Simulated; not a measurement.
A calculation on rock-salt KF returned lattice constant a 5.320 Å, formation enthalpy -2.877 eV/atom.

For reference: lattice constant a 5.311 Å (measured, low temperature, no zero-point or thermal correction; as tabulated in Doll and Stoll (1997), arXiv:cond-mat/9707218); formation enthalpy -2.946 eV/atom (measured, 298 K, not corrected to a static lattice; as tabulated in Friedrich et al. (2018), arXiv:1811.08952).

Task: Which level of theory produced these numbers?
A. r²SCAN
B. rVV10
C. PBE-D3(BJ)
D. LDA

Result: B, rVV10

The others give: PBE-D3(BJ) 5.347 Å, -2.806 eV/atom; r²SCAN 5.318 Å, -2.929 eV/atom; LDA 5.162 Å, -2.915 eV/atom. The calculated formation enthalpies are static-lattice values against bcc K and F₂ gas; a second code gives them about 0.08 eV per F atom lower, so small differences from the measured value say little about a functional.

Unless a cell is named, each level is at its own relaxed cell (LDA 17.20, PBE-D3(BJ) 19.11, r²SCAN 18.80, rVV10 18.82 Å³/atom).

The program's density-functional and Hartree–Fock values are scalar-relativistic unless marked +SOC, with PAW data made under PBE.
